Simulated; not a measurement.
# CHAlN (quartet): one geometry, many settings at a displaced geometry (v2), part 2 of 2

Gaussian basis; the settings change from run to run. The steps go on from the part before.

## 6. CCSD on UHF/cc-pVDZ

Input file in.yaml:

```yaml
crystal:
  periodic: [false, false, false]
  atoms:
    - {symbol: Al, position_ang: [0.062483, -0.107129, 1.117255]}
    - {symbol: N, position_ang: [-0.102391, 0.111000, -0.677284]}
    - {symbol: C, position_ang: [-0.025771, 0.008275, -1.877608]}
    - {symbol: H, position_ang: [0.057338, 1.226639, 1.877734]}
basis:
  gaussian: {orbitals: cc-pVDZ}
magnetization: {spin_polarized: true, initial_magnetization: 3}
correlation: {method: ccsd, electrons: outside_noble_gas}
scf: {lower_state_search: full}
output: {forces: true}
```

The run is started by

```sh
dft run in.yaml --threads 1 --pin off --events-out ev --progress --plain --max-ram 2393MiB
```

The log of the run:

```text
Functional definition: HF
  name "HF"
  cite "Fock, Z. Phys. 61, 126 (1930) doi:10.1007/BF01340294"
  parent pbe
  exchange = exact_x
  correlation = 0
495 factors; integrals over basis functions are off by at most 1.0e-3 eV
mean field evaluation 1: about -9102.6178 eV, gradient 1.7e1 eV
mean field evaluation 2: about -9102.6228 eV, gradient 1.7e1 eV
mean field evaluation 4: about -9105.4423 eV, gradient 4.8e0 eV
mean field evaluation 8: about -9106.1821 eV, gradient 1.0e0 eV
mean field evaluation 16: about -9106.2977 eV, gradient 3.7e-6 eV
mean field evaluation 32: about -9106.2765 eV, gradient 1.5e0 eV
mean field evaluation 64: about -9104.7037 eV, gradient 1.4e0 eV
mean field evaluation 96: about -8989.3281 eV, gradient 1.4e2 eV
mean field evaluation 128: about -9105.9615 eV, gradient 1.4e0 eV
mean field evaluation 160: about -9103.9565 eV, gradient 1.1e1 eV
mean field evaluation 192: about -9105.7919 eV, gradient 5.0e0 eV
mean field evaluation 224: about -9106.0390 eV, gradient 2.7e0 eV
mean field evaluation 256: about -9105.0430 eV, gradient 8.9e-2 eV
mean field evaluation 288: about -9104.7498 eV, gradient 2.1e-2 eV
mean field evaluation 320: about -9104.7494 eV, gradient 3.4e-4 eV
mean field evaluation 352: about -9103.8781 eV, gradient 1.2e-1 eV
mean field evaluation 384: about -9102.9725 eV, gradient 7.4e-1 eV
mean field evaluation 416: about -9102.9099 eV, gradient 7.8e-2 eV
mean field evaluation 448: about -9102.7535 eV, gradient 2.4e0 eV
mean field evaluation 480: about -9105.5150 eV, gradient 6.7e-2 eV
mean field evaluation 512: about -9103.3913 eV, gradient 7.9e-1 eV
mean field evaluation 544: about -9101.7266 eV, gradient 7.7e-1 eV
mean field evaluation 576: about -9105.1018 eV, gradient 1.3e0 eV
mean field evaluation 608: about -9104.4688 eV, gradient 4.2e-1 eV
mean field evaluation 640: about -9104.4743 eV, gradient 2.1e-4 eV
mean field -9106.29766018 eV, -334.6502665414 hartree, gradient 3.7e-6 eV, S^2 4.076198; 23 other end points of the search recorded, 0 dependent functions left out
determinant -9106.29766018 eV, -334.6502665414 hartree, with singles and doubles -9114.61561255 eV, -334.9559456530 hartree
determinant -9105.51377080 eV, -334.6214591381 hartree, with singles and doubles -9113.55978736 eV, -334.9171447928 hartree
determinant -9105.14515232 eV, -334.6079126588 hartree, with singles and doubles -9113.51086673 eV, -334.9153469928 hartree
determinant -9105.04619306 eV, -334.6042759729 hartree, with singles and doubles -9113.09015990 eV, -334.8998863019 hartree
determinant -9105.04435597 eV, -334.6042084611 hartree, with singles and doubles -9113.20146834 eV, -334.9039768118 hartree
determinant -9104.74948393 eV, -334.5933721135 hartree, with singles and doubles -9112.39133433 eV, -334.8742049360 hartree
determinant -9104.74944904 eV, -334.5933708312 hartree, with singles and doubles -9112.87827540 eV, -334.8920996901 hartree
determinant -9104.47433844 eV, -334.5832607032 hartree, with singles and doubles -9113.73349418 eV, -334.9235284007 hartree
determinant -9103.87687469 eV, -334.5613043155 hartree, with singles and doubles -9111.53516674 eV, -334.8427413573 hartree
determinant -9103.36351381 eV, -334.5424386510 hartree, with singles and doubles -9112.11695735 eV, -334.8641217678 hartree
7 core orbitals not correlated: weight in the atoms' cores, before any rotation towards them, 1.000 or more for the frozen orbitals, at most 0.000 for the correlated occupied ones
reference -9106.29766018 eV, -334.6502665414 hartree; 8, 5 occupied and 36, 39 virtual orbitals, 495 factors
second order -7.23536237 eV of doubles, -0.00000000 eV of singles
cycle   1  -8.32078219 eV  change   -2.8e-3 eV  update   6.0e-3
cycle   2  -8.32840919 eV  change   -7.6e-3 eV  update   4.8e-3
cycle   3  -8.32960594 eV  change   -1.2e-3 eV  update   2.4e-3
cycle   4  -8.33242308 eV  change   -2.8e-3 eV  update   1.5e-3
cycle   5  -8.33592973 eV  change   -3.5e-3 eV  update   7.2e-4
cycle   6  -8.33748172 eV  change   -1.6e-3 eV  update   5.1e-4
cycle   7  -8.33704449 eV  change    4.4e-4 eV  update   3.2e-4
cycle   8  -8.33677130 eV  change    2.7e-4 eV  update   1.9e-4
cycle   9  -8.33651238 eV  change    2.6e-4 eV  update   1.2e-4
cycle  10  -8.33648859 eV  change    2.4e-5 eV  update   4.9e-5
cycle  11  -8.33651495 eV  change   -2.6e-5 eV  update   3.2e-5
cycle  12  -8.33651496 eV  change   -4.7e-9 eV  update   1.8e-5
cycle  13  -8.33654045 eV  change   -2.5e-5 eV  update   1.0e-5
cycle  14  -8.33655259 eV  change   -1.2e-5 eV  update   5.8e-6
cycle  15  -8.33655550 eV  change   -2.9e-6 eV  update   3.8e-6
cycle  16  -8.33655303 eV  change    2.5e-6 eV  update   2.9e-6
cycle  17  -8.33654943 eV  change    3.6e-6 eV  update   2.2e-6
cycle  18  -8.33654769 eV  change    1.7e-6 eV  update   1.3e-6
cycle  19  -8.33654856 eV  change   -8.7e-7 eV  update   7.3e-7
cycle  20  -8.33654860 eV  change   -3.7e-8 eV  update   4.4e-7
the calculation of the forces begins
Total energy: -9114.63420878 eV, -334.9566290517 hartree
Atom 0 at     0.062483    -0.107129     1.117255 Å, force     0.005997    -0.848142     0.700508 eV/Å
Atom 1 at    -0.102391     0.111000    -0.677284 Å, force     0.193041     0.128303    -0.300081 eV/Å
Atom 2 at    -0.025771     0.008275    -1.877608 Å, force    -0.164011    -0.015874    -0.801336 eV/Å
Atom 3 at     0.057338     1.226639     1.877734 Å, force    -0.035027     0.735712     0.400910 eV/Å
Dipole moment:     0.028326    -0.082874    -0.421787 e Å
```

Wall time 17 s (1 thread of Arm Neoverse V1, shared host).

From the report: ⟨S²⟩ of the determinant 4.076 (pure quartet: 3.75); correlation -8.3365 eV; T1 0.055; largest double amplitude 0.08.

## 7. CCSDT on ROHF/6-31G

Input file in.yaml:

```yaml
crystal:
  periodic: [false, false, false]
  atoms:
    - {symbol: Al, position_ang: [0.062483, -0.107129, 1.117255]}
    - {symbol: N, position_ang: [-0.102391, 0.111000, -0.677284]}
    - {symbol: C, position_ang: [-0.025771, 0.008275, -1.877608]}
    - {symbol: H, position_ang: [0.057338, 1.226639, 1.877734]}
basis:
  gaussian: {orbitals: 6-31G, point_charges: [{charge: -0.50, position_ang: [5.059, 0.092, -0.486]}]}
magnetization: {spin_polarized: false, initial_magnetization: 3}
correlation: {method: ccsdt, electrons: outside_noble_gas}
output: {forces: true}
```

Launched as before.

The log of the run:

```text
Functional definition: HF
  name "HF"
  cite "Fock, Z. Phys. 61, 126 (1930) doi:10.1007/BF01340294"
  parent pbe
  exchange = exact_x
  correlation = 0
737 factors; integrals over basis functions are off by at most 1.2e-7 eV
mean field evaluation 1: about -9100.7279 eV, gradient 2.2e1 eV
mean field evaluation 2: about -9100.7396 eV, gradient 2.2e1 eV
mean field evaluation 4: about -9103.2298 eV, gradient 6.4e0 eV
mean field evaluation 8: about -9103.7977 eV, gradient 9.6e-1 eV
mean field evaluation 16: about -9103.8173 eV, gradient 2.6e-6 eV
mean field evaluation 32: about -9103.7308 eV, gradient 8.9e-1 eV
mean field evaluation 64: about -9102.7158 eV, gradient 1.2e0 eV
mean field evaluation 96: about -9102.4022 eV, gradient 2.8e-1 eV
mean field evaluation 128: about -9102.7341 eV, gradient 2.7e-3 eV
mean field evaluation 160: about -9098.4517 eV, gradient 1.8e1 eV
mean field evaluation 192: about -9101.2418 eV, gradient 5.1e0 eV
mean field evaluation 224: about -9099.8451 eV, gradient 4.4e0 eV
mean field evaluation 256: about -9101.7807 eV, gradient 3.2e0 eV
mean field evaluation 288: about -9102.4029 eV, gradient 2.2e-4 eV
mean field evaluation 320: about -9102.7327 eV, gradient 1.5e-2 eV
mean field evaluation 352: about -9101.9784 eV, gradient 3.7e0 eV
mean field evaluation 384: about -9102.6149 eV, gradient 2.9e0 eV
mean field evaluation 416: about -9100.7182 eV, gradient 1.2e1 eV
mean field evaluation 448: about -9099.8717 eV, gradient 3.1e0 eV
mean field -9103.81733979 eV, -334.5591164484 hartree, gradient 2.6e-6 eV, S^2 3.750000; 12 other end points of the search recorded, 0 dependent functions left out
mean field evaluation 480: about -9103.5249 eV, gradient 4.5e0 eV
mean field evaluation 512: about -9099.7375 eV, gradient 9.8e0 eV
mean field evaluation 544: about -9103.5669 eV, gradient 8.4e-1 eV
determinant -9103.81733979 eV, -334.5591164484 hartree, with singles and doubles -9110.05400666 eV, -334.7883097282 hartree
determinant -9103.22195914 eV, -334.5372366129 hartree, with singles and doubles -9108.79682488 eV, -334.7421091503 hartree
determinant -9102.73415847 eV, -334.5193102689 hartree, with singles and doubles -9107.89715649 eV, -334.7090469466 hartree
determinant -9102.73388074 eV, -334.5193000625 hartree, with singles and doubles -9107.89860651 eV, -334.7091002337 hartree
determinant -9102.40288539 eV, -334.5071362079 hartree, with singles and doubles -9107.79982693 eV, -334.7054701513 hartree
determinant -9101.61730332 eV, -334.4782665994 hartree, with singles and doubles -9106.35882085 eV, -334.6525141545 hartree
7 core orbitals not correlated: weight in the atoms' cores, before any rotation towards them, 1.000 or more for the frozen orbitals, at most 0.000 for the correlated occupied ones
reference -9103.81733979 eV, -334.5591164484 hartree; 8, 5 occupied and 18, 21 virtual orbitals, 737 factors
second order -5.28329761 eV of doubles, -0.12067027 eV of singles
cycle   1  -5.50214062 eV  change   -9.3e-2 eV  update   1.3e-1
cycle   2  -6.03228211 eV  change   -5.3e-1 eV  update   7.1e-2
cycle   3  -6.43176709 eV  change   -4.0e-1 eV  update   6.1e-2
cycle   4  -6.43523846 eV  change   -3.5e-3 eV  update   3.2e-2
cycle   5  -6.46324067 eV  change   -2.8e-2 eV  update   2.3e-2
cycle   6  -6.49721831 eV  change   -3.4e-2 eV  update   1.1e-2
cycle   7  -6.49891271 eV  change   -1.7e-3 eV  update   6.9e-3
cycle   8  -6.50000503 eV  change   -1.1e-3 eV  update   4.3e-3
cycle   9  -6.50473119 eV  change   -4.7e-3 eV  update   3.3e-3
cycle  10  -6.50612581 eV  change   -1.4e-3 eV  update   2.5e-3
cycle  11  -6.50914419 eV  change   -3.0e-3 eV  update   1.7e-3
cycle  12  -6.50978319 eV  change   -6.4e-4 eV  update   1.1e-3
cycle  13  -6.51072831 eV  change   -9.5e-4 eV  update   6.1e-4
cycle  14  -6.51090952 eV  change   -1.8e-4 eV  update   2.9e-4
cycle  15  -6.51071031 eV  change    2.0e-4 eV  update   1.7e-4
cycle  16  -6.51059536 eV  change    1.1e-4 eV  update   9.9e-5
cycle  17  -6.51050498 eV  change    9.0e-5 eV  update   6.3e-5
cycle  18  -6.51047157 eV  change    3.3e-5 eV  update   4.6e-5
cycle  19  -6.51050023 eV  change   -2.9e-5 eV  update   3.6e-5
cycle  20  -6.51056718 eV  change   -6.7e-5 eV  update   2.6e-5
cycle  21  -6.51059456 eV  change   -2.7e-5 eV  update   1.6e-5
cycle  22  -6.51060528 eV  change   -1.1e-5 eV  update   1.1e-5
cycle  23  -6.51060788 eV  change   -2.6e-6 eV  update   9.0e-6
cycle  24  -6.51060953 eV  change   -1.7e-6 eV  update   7.2e-6
cycle  25  -6.51061789 eV  change   -8.4e-6 eV  update   5.3e-6
cycle  26  -6.51062360 eV  change   -5.7e-6 eV  update   3.2e-6
cycle  27  -6.51062467 eV  change   -1.1e-6 eV  update   1.6e-6
cycle  28  -6.51062563 eV  change   -9.6e-7 eV  update   1.1e-6
cycle  29  -6.51062566 eV  change   -2.6e-8 eV  update   7.3e-7
cycle  30  -6.51062552 eV  change    1.4e-7 eV  update   4.7e-7
cycle  31  -6.51062570 eV  change   -1.8e-7 eV  update   3.1e-7
cycle  32  -6.51062600 eV  change   -3.0e-7 eV  update   2.2e-7
the calculation of the forces begins
Total energy: -9110.32796580 eV, -334.7983775409 hartree
Atom 0 at     0.062483    -0.107129     1.117255 Å, force     0.027513    -1.351863     0.798477 eV/Å
Atom 1 at    -0.102391     0.111000    -0.677284 Å, force     0.054008     0.197424     0.617223 eV/Å
Atom 2 at    -0.025771     0.008275    -1.877608 Å, force    -0.030656    -0.057077    -2.033018 eV/Å
Atom 3 at     0.057338     1.226639     1.877734 Å, force    -0.042721     1.214838     0.637115 eV/Å
Dipole moment:     0.124427    -0.092055    -0.518228 e Å
```

It took 58 s on 1 thread of Arm Neoverse V1, shared host; peak memory 0.5 GiB.

From the report: correlation -6.5106 eV; T1 0.088; largest double amplitude 0.08.

## 8. All runs side by side

```tsv
level	correlated	functions	energy (eV)	time
BCCD on ROHF/def2-SVP (beside a point charge)	outside noble gas	51	-9110.3200	2 s
CCSD on ROHF/cc-pVDZ (beside a point charge)	outside noble gas	51	-9114.7009	9.5 s
CCSD on ROHF/def2-SVP	valence	51	-9110.2975	12 s
CCSDT on ROHF/STO-3G	valence	20	-8997.6487	3.9 s
CCSD on UHF/cc-pVDZ	outside noble gas	51	-9114.6342	17 s
CCSDT on ROHF/6-31G (beside a point charge)	outside noble gas	33	-9110.3280	58 s
```

## 9. What came out

What follows sums up all 2 parts.

| quantity | value |
| --- | --- |
| runs | 6 |
| quickest | BCCD on ROHF/def2-SVP (beside a point charge), 2 s |
| slowest | CCSDT on ROHF/6-31G (beside a point charge), 58 s |

In words: Total energies in different bases, with other cores or another treatment of relativity can't be set against each other. CCSDT on ROHF/6-31G (beside a point charge) took 28 times as long as BCCD on ROHF/def2-SVP (beside a point charge); the jobs differ in more than the method.
